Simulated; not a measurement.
# AlHS₂ (triplet): relaxing a cheap start

Where does this start of AlHS₂ (triplet) end when it is relaxed?

Program: an electronic-structure code, Gaussian basis. Level of theory: UKS PBE0/def2-TZVP. These are calculated values, not measurements.

**1. The starting structure**

4 atoms, charge 0, spin multiplicity 3.

Atoms are counted from 1 here; the program's logs count them from 0.

Bond lengths: Al1–S2 2.199 Å, Al1–S3 2.252 Å, S3–H4 1.331 Å. Angles: S2–Al1–S3 121.1°, Al1–S3–H4 94.6°.

The start was built by rule and, where that kept it together, relaxed with GFN2-xTB. Sticks and bond lists go by distance. 

**2. The run**

Contents of in.yaml:

```yaml
crystal:
  periodic: [false, false, false]
  atoms:
    - {symbol: Al, position_ang: [-0.572544, -0.534607, 0.079246]}
    - {symbol: S, position_ang: [-1.155377, 1.583706, 0.181935]}
    - {symbol: S, position_ang: [1.574595, -1.136845, -0.232420]}
    - {symbol: H, position_ang: [1.990081, 0.095178, -0.515302]}
basis:
  gaussian: {orbitals: def2-TZVP}
magnetization: {spin_polarized: true, initial_magnetization: 2}
hamiltonian: {xc: pbe0}
relax: {f_tol: 0.004, max_steps: 80}
```

Run with:

```bash
$ dft run in.yaml --threads 1 --pin off --events-out ev --progress --plain --max-ram 2176MiB
```

The log of the run:

```text
Functional definition: PBE0
  name "PBE0"
  cite "Adamo & Barone, J. Chem. Phys. 110, 6158 (1999) doi:10.1063/1.478522"
  cite "Perdew, Burke & Ernzerhof, Phys. Rev. Lett. 77, 3865 (1996) doi:10.1103/PhysRevLett.77.3865"
  parent pbe
  parameter a = 0.25
  parameter kappa = 0.804
  parameter beta = 0.06672455060314922
  exchange = (1 - a)*pbe_x(kappa = kappa, mu = beta*pi^2/3) + a*exact_x
  correlation = pbe_c(beta = beta)
865 factors; their error is unknown
mean field evaluation 1: about -28272.8354 eV, gradient 1.3e1 eV
mean field evaluation 2: about -28272.9680 eV, gradient 1.4e1 eV
mean field evaluation 4: about -28274.1081 eV, gradient 9.2e-1 eV
mean field evaluation 8: about -28274.1237 eV, gradient 1.5e-1 eV
mean field evaluation 16: about -28274.2218 eV, gradient 7.8e-2 eV
mean field evaluation 32: about -28274.1800 eV, gradient 1.5e-1 eV
mean field -28274.22184439 eV, -1039.0584878256 hartree, gradient 4.1e-6 eV, S^2 2.006798; 2 other end points of the search recorded, 0 dependent functions left out
the calculation of the forces begins
reference -28274.22186928 eV, -1039.0584887402 hartree; 24, 22 occupied and 93, 95 virtual orbitals, 865 factors
relax step   1: F+E_penalty+E_count = -28274.22184439 eV  Δ(F+E_penalty+E_count) = +0.000e0 eV  max|allowed force component| = 6.097e-1 eV/Å  Δτ_max = 0.0000 Å  (92 SCF iters, accepted)
these checks for a lower state are left out or cut short: starts, cluster_reference, orbital_swaps, neighbouring_geometries, increment
865 factors; their error is unknown
mean field -28274.25360376 eV, -1039.0596549609 hartree, gradient 5.0e-6 eV, S^2 2.006759; 0 other end points of the search recorded, 0 dependent functions left out
the calculation of the forces begins
reference -28274.25362850 eV, -1039.0596558699 hartree; 24, 22 occupied and 93, 95 virtual orbitals, 865 factors
relax step   2: F+E_penalty+E_count = -28274.25360376 eV  Δ(F+E_penalty+E_count) = -3.176e-2 eV  max|allowed force component| = 1.715e-1 eV/Å  Δτ_max = 0.0851 Å  (54 SCF iters, accepted)
these checks for a lower state are left out or cut short: starts, cluster_reference, orbital_swaps, neighbouring_geometries, increment
865 factors; their error is unknown
mean field -28274.25801802 eV, -1039.0598171817 hartree, gradient 4.8e-6 eV, S^2 2.006734; 0 other end points of the search recorded, 0 dependent functions left out
the calculation of the forces begins
reference -28274.25804246 eV, -1039.0598180799 hartree; 24, 22 occupied and 93, 95 virtual orbitals, 865 factors
relax step   3: F+E_penalty+E_count = -28274.25801802 eV  Δ(F+E_penalty+E_count) = -4.414e-3 eV  max|allowed force component| = 1.572e-1 eV/Å  Δτ_max = 0.1217 Å  (55 SCF iters, accepted)
these checks for a lower state are left out or cut short: starts, cluster_reference, orbital_swaps, neighbouring_geometries, increment
865 factors; their error is unknown
mean field evaluation 64: about -28274.2601 eV, gradient 1.9e-5 eV
mean field -28274.26011156 eV, -1039.0598941180 hartree, gradient 7.0e-6 eV, S^2 2.006735; 0 other end points of the search recorded, 0 dependent functions left out
the calculation of the forces begins
reference -28274.26013604 eV, -1039.0598950176 hartree; 24, 22 occupied and 93, 95 virtual orbitals, 865 factors
relax step   4: F+E_penalty+E_count = -28274.26011156 eV  Δ(F+E_penalty+E_count) = -2.094e-3 eV  max|allowed force component| = 5.100e-2 eV/Å  Δτ_max = 0.0374 Å  (53 SCF iters, accepted)
these checks for a lower state are left out or cut short: starts, cluster_reference, orbital_swaps, neighbouring_geometries, increment
865 factors; their error is unknown
mean field -28274.25990949 eV, -1039.0598866921 hartree, gradient 6.0e-6 eV, S^2 2.006676; 0 other end points of the search recorded, 0 dependent functions left out
the calculation of the forces begins
reference -28274.25993412 eV, -1039.0598875971 hartree; 24, 22 occupied and 93, 95 virtual orbitals, 865 factors
relax step   5: F+E_penalty+E_count = -28274.25990949 eV  Δ(F+E_penalty+E_count) = +2.021e-4 eV  max|allowed force component| = 3.244e-2 eV/Å  Δτ_max = 0.0641 Å  (56 SCF iters, rejected (line search))
these checks for a lower state are left out or cut short: starts, cluster_reference, orbital_swaps, neighbouring_geometries, increment
865 factors; their error is unknown
mean field -28274.26023305 eV, -1039.0598985827 hartree, gradient 9.4e-6 eV, S^2 2.006713; 0 other end points of the search recorded, 0 dependent functions left out
the calculation of the forces begins
reference -28274.26025753 eV, -1039.0598994822 hartree; 24, 22 occupied and 93, 95 virtual orbitals, 865 factors
relax step   6: F+E_penalty+E_count = -28274.26023305 eV  Δ(F+E_penalty+E_count) = -1.215e-4 eV  max|allowed force component| = 2.378e-2 eV/Å  Δτ_max = 0.0135 Å  (53 SCF iters, accepted)
these checks for a lower state are left out or cut short: starts, cluster_reference, orbital_swaps, neighbouring_geometries, increment
865 factors; their error is unknown
mean field evaluation 96: about -28274.2600 eV, gradient 1.5e-5 eV
mean field -28274.26003321 eV, -1039.0598912385 hartree, gradient 4.4e-6 eV, S^2 2.006675; 0 other end points of the search recorded, 0 dependent functions left out
the calculation of the forces begins
reference -28274.26005781 eV, -1039.0598921426 hartree; 24, 22 occupied and 93, 95 virtual orbitals, 865 factors
relax step   7: F+E_penalty+E_count = -28274.26003321 eV  Δ(F+E_penalty+E_count) = +1.998e-4 eV  max|allowed force component| = 6.116e-2 eV/Å  Δτ_max = 0.0389 Å  (55 SCF iters, rejected (line search))
these checks for a lower state are left out or cut short: starts, cluster_reference, orbital_swaps, neighbouring_geometries, increment
865 factors; their error is unknown
mean field -28274.26042357 eV, -1039.0599055841 hartree, gradient 4.0e-7 eV, S^2 2.006698; 0 other end points of the search recorded, 0 dependent functions left out
the calculation of the forces begins
reference -28274.26044810 eV, -1039.0599064856 hartree; 24, 22 occupied and 93, 95 virtual orbitals, 865 factors
relax step   8: F+E_penalty+E_count = -28274.26042357 eV  Δ(F+E_penalty+E_count) = -1.905e-4 eV  max|allowed force component| = 4.935e-3 eV/Å  Δτ_max = 0.0181 Å  (89 SCF iters, accepted)
these checks for a lower state are left out or cut short: starts, cluster_reference, orbital_swaps, neighbouring_geometries, increment
865 factors; their error is unknown
mean field -28274.26042521 eV, -1039.0599056443 hartree, gradient 7.5e-6 eV, S^2 2.006696; 0 other end points of the search recorded, 0 dependent functions left out
the calculation of the forces begins
reference -28274.26044975 eV, -1039.0599065461 hartree; 24, 22 occupied and 93, 95 virtual orbitals, 865 factors
relax step   9: F+E_penalty+E_count = -28274.26042521 eV  Δ(F+E_penalty+E_count) = -1.638e-6 eV  max|allowed force component| = 1.543e-3 eV/Å  Δτ_max = 0.0034 Å  (46 SCF iters, accepted)
865 factors; their error is unknown
mean field evaluation 128: about -28274.1715 eV, gradient 9.2e-1 eV
mean field -28274.26042521 eV, -1039.0599056443 hartree, gradient 7.5e-6 eV, S^2 2.006696; 3 other end points of the search recorded, 0 dependent functions left out
the calculation of the forces begins
reference -28274.26044975 eV, -1039.0599065461 hartree; 24, 22 occupied and 93, 95 virtual orbitals, 865 factors
Total energy: -28274.26044975 eV, -1039.0599065461 hartree
Atom 0 at    -0.590370    -0.620797     0.056045 Å, force    -0.000766     0.001543     0.000235 eV/Å
Atom 1 at    -0.982074     1.552083     0.164536 Å, force     0.000418    -0.001478    -0.000190 eV/Å
Atom 2 at     1.549630    -1.096905    -0.191475 Å, force     0.000529    -0.000307    -0.000178 eV/Å
Atom 3 at     1.859569     0.173051    -0.515647 Å, force    -0.000181     0.000241     0.000132 eV/Å
Dipole moment:    -0.135777    -0.081495    -0.034792 e Å
```

Run time: 2 min. Hardware: 1 thread of Intel Xeon Platinum 8259CL at 2.50GHz, shared host; peak memory 0.42 GiB.

The steps of the relaxation:

```
step  energy from step 1 (eV)  largest force component (eV/Å)
   1                   0.0000                          0.6097
   2                  -0.0318                          0.1715
   3                  -0.0362                          0.1572
   4                  -0.0383                          0.0510
   5                  -0.0381                          0.0324
   6                  -0.0384                          0.0238
   7                  -0.0382                          0.0612
   8                  -0.0386                          0.0049
   9                  -0.0386                          0.0015
```

Bonds that changed most:

```
  bond  before (Å)  after (Å)  change (Å)
Al1–S3       2.252      2.206      -0.045
 S3–H4       1.331      1.347      +0.016
Al1–S2       2.199      2.211      +0.011
```

Mulliken charges at the end point, from the report:

```
atom  value (e)
 Al1       0.34
  S2      -0.19
  S3      -0.32
  H4       0.18
```

At the end: Bond lengths: Al1–S2 2.211 Å, Al1–S3 2.206 Å, S3–H4 1.347 Å. Angles: S2–Al1–S3 112.9°, Al1–S3–H4 92.7°.

**3. Summary of results**

```
                  quantity           value
                     steps               9
             energy gained        0.039 eV
shift from the start (rms)         0.129 Å
              total energy  -28274.2604 eV
             dipole moment          0.78 D
                      ⟨S²⟩           2.007
```

What this shows: The bonds of the start are those of the end. Al1–S3 went from 2.252 to 2.206 Å. No vibrations were run, so this is a stationary point, not a proven minimum, and this spin need not be the ground state's.
